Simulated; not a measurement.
Problem. TiAl (L1₀ or tetragonal B2, P4/mmm) is relaxed with the unnamed program at the PBE level (PAW). What lattice parameters of the conventional cell result?

Solution. a = 2.822 Å, c = 4.077 Å.

Measured, for comparison: c (Å) 4.077 [temperature not stated; as given in Rajendra R. Zope, Y. Mishin, Physical review. B, Condensed matter (2003), arXiv:cond-mat/0306298] against 4.077. The calculation is for a static lattice.

Symmetry was held in the PBE relaxation. The run is not spin-polarised. Axis ratios of metals converge slowly with the k-mesh, so a and c are less sure than the volume.

Potentials: the later of the program's two PAW sets.
